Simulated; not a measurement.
InAs:
```cif
data_As4In4
_chemical_formula_sum 'In4 As4'
_space_group_name_H-M_alt 'F-43m'
_space_group_IT_number 216
_space_group_name_Hall 'F -4 2 3'
_cell_length_a 6.08726
_cell_length_b 6.08726
_cell_length_c 6.08726
_cell_angle_alpha 90.000
_cell_angle_beta 90.000
_cell_angle_gamma 90.000
loop_
_atom_site_label
_atom_site_type_symbol
_atom_site_symmetry_multiplicity
_atom_site_Wyckoff_symbol
_atom_site_fract_x
_atom_site_fract_y
_atom_site_fract_z
_atom_site_occupancy
In1 In 4 d 0.75000 0.75000 0.75000 1
As1 As 4 a 0.00000 0.00000 0.00000 1
```
(The calculation used a cell of 2 atoms; values per cell refer to that cell.)

Relaxed with PBEsol.

Task: Decompose the optical modes at the zone centre into irreducible representations, and say which are infrared and Raman allowed.

Result: Point group -43m: Γ_opt = T2. Infrared: T2. Raman: T2.

Task: Assign frequencies (DFPT, PBEsol (plane waves, PAW)).

Result: T2 209 cm⁻¹.

The cell was relaxed with PBEsol under the symmetry of its start; phonons on a q-mesh show no instability. The measured gap is 0.44 eV (E0, Γ; static lattice; as given in arXiv:2302.06325), which this level misses. As this level gives no gap, phonon frequencies hold no LO–TO term and depend on the k-mesh and smearing (Fermi–Dirac, 0.1 eV here).

Potentials: the earlier of the program's two PAW sets. The files were generated under PBE; for other functionals the program regenerates the frozen cores, and for LDA and PBEsol the local potential too.
